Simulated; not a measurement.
# AlH₄ (doublet): wave-function methods side by side at distance Al1–H4 along a hydrogen transfer = 1.805 Å, cc-pVDZ, part 2 of 2

Gaussian basis; cc-pVDZ, core rule «outside noble gas», up to 5 orbitals frozen.

## Step 13: CASSCF and MRCISD+Q, 7 electrons in 8 orbitals

The input, in.yaml:

```yaml
crystal:
  periodic: [false, false, false]
  atoms:
    - {symbol: Al, position_ang: [-0.092858, 0.000000, 0.000000]}
    - {symbol: H, position_ang: [-0.885782, 1.373384, 0.000000]}
    - {symbol: H, position_ang: [-0.885782, -1.373384, 0.000000]}
    - {symbol: H, position_ang: [1.712142, 0.000000, 0.000000]}
    - {symbol: H, position_ang: [2.545142, 0.000000, 0.000000]}
basis:
  gaussian: {orbitals: cc-pVDZ}
magnetization: {spin_polarized: false, initial_magnetization: 1}
correlation: {method: fic_mrcisd_q, electrons: outside_noble_gas, active_space: {window: {electrons: 7, orbitals: 8}, shells: [{species: Al, l: s, shell: 3}, {species: Al, l: p, shell: 3}, {species: H, l: s, shell: 1}]}}
```

Command:

```console
dft run in.yaml --threads 1 --pin off --events-out ev --progress --plain --max-ram 2816MiB --backend cpu
```

The program printed (excerpt; [...] marks lines left out):

```text
Functional definition: HF
  name "HF"
  cite "Fock, Z. Phys. 61, 126 (1930) doi:10.1007/BF01340294"
  parent pbe
[...]
672 factors; integrals over basis functions are off by at most 2.3e-7 eV
[...]
mean field -6642.54524989 eV, -244.1090354546 hartree, gradient 2.9e-6 eV, S^2 0.750000; 6 other end points of the search recorded, 0 dependent functions left out
reference -6642.54524989 eV, -244.1090354546 hartree; 9, 8 occupied and 29, 30 virtual orbitals, 672 factors
state -6643.96181231 eV, -244.1610931635 hartree
contracted CI cycle   1: correlation 0.00000000 eV, 0.0000000000 hartree, residual 1.06e1 eV
contracted CI cycle   2: correlation -1.78561809 eV, -0.0656202545 hartree, residual 2.22e0 eV
contracted CI cycle   3: correlation -1.87082494 eV, -0.0687515486 hartree, residual 5.57e-1 eV
contracted CI cycle   4: correlation -1.87589175 eV, -0.0689377502 hartree, residual 1.25e-1 eV
contracted CI cycle   5: correlation -1.87615242 eV, -0.0689473297 hartree, residual 3.28e-2 eV
contracted CI cycle   6: correlation -1.87617132 eV, -0.0689480243 hartree, residual 9.15e-3 eV
contracted CI cycle   7: correlation -1.87617279 eV, -0.0689480783 hartree, residual 2.64e-3 eV
contracted CI cycle   8: correlation -1.87617291 eV, -0.0689480828 hartree, residual 8.04e-4 eV
state -6643.96181231 eV, -244.1610931635 hartree; corrected -6645.91297622 eV, -244.2327971145 hartree
Total energy: -6645.91297622 eV, -244.2327971145 hartree
Checks for a lower state left out: starts, orbital_swaps
```

Wall time 3.5 s (1 thread of AMD EPYC 7R13, shared host); peak memory 0.26 GiB.

From the report: 990 determinants; active occupations 1.98, 1.97, 1.97, 1.00, 0.03, 0.02, 0.02, 0.01.

## Step 14: CASSCF and NEVPT2, 7 electrons in 8 orbitals

in.yaml: that of step 13 with these lines changed.

```diff
@@ -11,2 +11,2 @@
 magnetization: {spin_polarized: false, initial_magnetization: 1}
-correlation: {method: fic_mrcisd_q, electrons: outside_noble_gas, active_space: {window: {electrons: 7, orbitals: 8}, shells: [{species: Al, l: s, shell: 3}, {species: Al, l: p, shell: 3}, {species: H, l: s, shell: 1}]}}
+correlation: {method: sc_nevpt2, electrons: outside_noble_gas, active_space: {window: {electrons: 7, orbitals: 8}, shells: [{species: Al, l: s, shell: 3}, {species: Al, l: p, shell: 3}, {species: H, l: s, shell: 1}]}}
```

Launched as before.

The program printed:

```text
Functional definition: HF
  name "HF"
  cite "Fock, Z. Phys. 61, 126 (1930) doi:10.1007/BF01340294"
  parent pbe
  exchange = exact_x
  correlation = 0
672 factors; integrals over basis functions are off by at most 2.3e-7 eV
mean field evaluation 1: about -6641.9882 eV, gradient 7.8e0 eV
mean field evaluation 2: about -6641.9894 eV, gradient 7.8e0 eV
mean field evaluation 4: about -6642.5440 eV, gradient 3.2e-1 eV
mean field evaluation 8: about -6642.5452 eV, gradient 1.2e-4 eV
mean field evaluation 16: about -6641.5097 eV, gradient 1.8e-5 eV
mean field evaluation 32: about -6641.5109 eV, gradient 3.0e-3 eV
mean field -6642.54524989 eV, -244.1090354546 hartree, gradient 2.9e-6 eV, S^2 0.750000; 6 other end points of the search recorded, 0 dependent functions left out
reference -6642.54524989 eV, -244.1090354546 hartree; 9, 8 occupied and 29, 30 virtual orbitals, 672 factors
state -6643.96181231 eV, -244.1610931635 hartree
state -6643.96181231 eV, -244.1610931635 hartree; corrected -6645.27764595 eV, -244.2094491578 hartree
Total energy: -6645.27764595 eV, -244.2094491578 hartree
Checks for a lower state left out: starts, orbital_swaps
```

Run time: 3.5 s. Hardware: 1 thread of AMD EPYC 7R13, shared host.

From the report: 990 determinants; active occupations 1.98, 1.97, 1.97, 1.00, 0.03, 0.02, 0.02, 0.01.

## Step 15: Full CI

in.yaml: that of step 14 with these lines changed.

```diff
@@ -11,2 +11,2 @@
 magnetization: {spin_polarized: false, initial_magnetization: 1}
-correlation: {method: sc_nevpt2, electrons: outside_noble_gas, active_space: {window: {electrons: 7, orbitals: 8}, shells: [{species: Al, l: s, shell: 3}, {species: Al, l: p, shell: 3}, {species: H, l: s, shell: 1}]}}
+correlation: {method: fci, electrons: outside_noble_gas}
```

Command:

```console
dft run in.yaml --threads 2 --pin off --events-out ev --progress --plain --max-ram 16896MiB --backend cuda --devices 0, --max-vram 18GiB
```

The program printed (excerpt; [...] marks lines left out):

```text
Functional definition: HF
  name "HF"
  cite "Fock, Z. Phys. 61, 126 (1930) doi:10.1007/BF01340294"
  parent pbe
[...]
672 factors; integrals over basis functions are off by at most 2.3e-7 eV
[...]
mean field -6642.54524989 eV, -244.1090354546 hartree, gradient 2.9e-6 eV, S^2 0.750000; 6 other end points of the search recorded, 0 dependent functions left out
[...]
determinant -6642.54524989 eV, -244.1090354546 hartree, with singles and doubles -6645.85589745 eV, -244.2306995084 hartree
determinant -6641.50972836 eV, -244.0709807402 hartree, with singles and doubles -6644.96934549 eV, -244.1981193247 hartree
5 core orbitals not correlated: weight in the atoms' cores, before any rotation towards them, 1.000 or more for the frozen orbitals, at most 0.000 for the correlated occupied ones
reference -6642.54524989 eV, -244.1090354546 hartree; 4, 3 occupied and 29, 30 virtual orbitals, 672 factors
state -6645.91966223 eV, -244.2330428209 hartree
Total energy: -6645.91966223 eV, -244.2330428209 hartree
```

Run time: 10 s. Hardware: 1 × H100 (card shared with other runs) with 2 threads of AMD EPYC 7R13, shared host; peak host memory 0.92 GiB.

From the report: 55,991,320 determinants, symmetry A1.

## Step 16: How many determinants matter

Natural occupations of the FCI state about the gap (report; correlated orbitals 1 to 10): 1.959, 1.952, 1.948, 0.987, 0.030, 0.020, 0.020, 0.017, 0.009, 0.008. The count of effectively unpaired electrons, Σ n²(2 − n)², is 1.03; a single determinant of this spin has 1.

## Step 17: The ladder

The yardstick is full CI for this spin, exact in this basis with these frozen cores. Rows without a time come out of other runs: HF, MP2 and CCSD of CCSD(T), CCSDT of CCSDT(Q), CASSCF and MRCISD of the multireference runs. The times of RCCSD(T), UCCSD(T) include forces.

Differences are taken before rounding.

```csv
method,energy from the lowest RHF (kJ/mol),from FCI (kJ/mol),time
RHF,0.0,+325.6,
UHF,-12.6,+313.0,
RMP2,-244.6,+81.0,
UMP2,-244.1,+81.5,
CISD,-306.0,+19.5,0.79 s
RCCSD,-319.4,+6.1,
UCCSD,-319.6,+6.0,
RCCSD(T),-323.9,+1.7,1.6 s
UCCSD(T),-323.9,+1.7,2.3 s
BCCD(T),-323.9,+1.7,2.3 s
RCCSDT,-325.5,+0.1,
UCCSDT,-325.5,+0.1,
RCCSDT(Q),-325.6,0.0,6 s
UCCSDT(Q),-325.6,0.0,8.5 s
RCCSDTQ,-325.6,0.0,9 s (GPU)
UCCSDTQ,-325.6,0.0,9.5 s (GPU)
CASSCF pair,-52.7,+272.9,
NEVPT2 pair,-248.7,+76.8,0.71 s
MRCISD pair,-310.5,+15.1,
MRCISD+Q pair,-326.8,-1.2,0.89 s
CASSCF valence,-136.7,+188.9,
NEVPT2 valence,-263.6,+61.9,3.5 s
MRCISD valence,-317.7,+7.9,
MRCISD+Q valence,-324.9,+0.6,3.5 s
FCI,-325.6,0,10 s (GPU)
```

Some runs used a GPU and others CPU threads alone; cost is compared among the CPU runs only.

Among the levels timed on like hardware, those that no quicker one beats, quickest first: NEVPT2 pair (0.71 s, +76.8 kJ/mol); CISD (0.79 s, +19.5 kJ/mol); MRCISD+Q pair (0.89 s, -1.2 kJ/mol); MRCISD+Q valence (3.5 s, +0.6 kJ/mol); RCCSDT(Q) (6 s, 0.0 kJ/mol); UCCSDT(Q) (8.5 s, 0.0 kJ/mol).

## Step 18: What came out

What follows sums up all 2 parts.

```
                         quantity                                                                                                                 value
         FCI below the RHF energy                                                                                                            -3.3745 eV
                    RMP2 from FCI                                                                                                          +81.0 kJ/mol
                    UMP2 from FCI                                                                                                          +81.5 kJ/mol
                   RCCSD from FCI                                                                                                           +6.1 kJ/mol
                RCCSD(T) from FCI                                                                                                           +1.7 kJ/mol
                UCCSD(T) from FCI                                                                                                           +1.7 kJ/mol
               RCCSDT(Q) from FCI                                                                                                            0.0 kJ/mol
               UCCSDT(Q) from FCI                                                                                                            0.0 kJ/mol
             NEVPT2 pair from FCI                                                                                                          +76.8 kJ/mol
           MRCISD+Q pair from FCI                                                                                                           -1.2 kJ/mol
          NEVPT2 valence from FCI                                                                                                          +61.9 kJ/mol
levels within 1 kcal/mol (43 meV)  RCCSD(T), UCCSD(T), BCCD(T), RCCSDT, UCCSDT, RCCSDT(Q), UCCSDT(Q), RCCSDTQ, UCCSDTQ, MRCISD+Q pair, MRCISD+Q valence
                    T1 diagnostic                                                                                                                 0.020
   effectively unpaired electrons                                                                                                                  1.03
```

**Reading.** RCCSD(T) lands +1.7 kJ/mol from the yardstick (0.5 % of the correlation energy). MRCISD+Q pair falls below full CI: the +Q correction isn't variational, and the cores differ from full CI's. One determinant dominates. Of the multireference levels listed MRCISD+Q valence comes nearest in total energy (+0.6 kJ/mol), which doesn't show that its space is the better one. These misses are within one basis, not against nature; the frozen cores of restricted and unrestricted runs differ, which can shift their rows.

For cost: UCCSDT(Q) gets within 0.0 kJ/mol in 8.5 s; the quickest level in the cost chart, NEVPT2 pair, takes 0.71 s and misses by 76.8 kJ/mol.
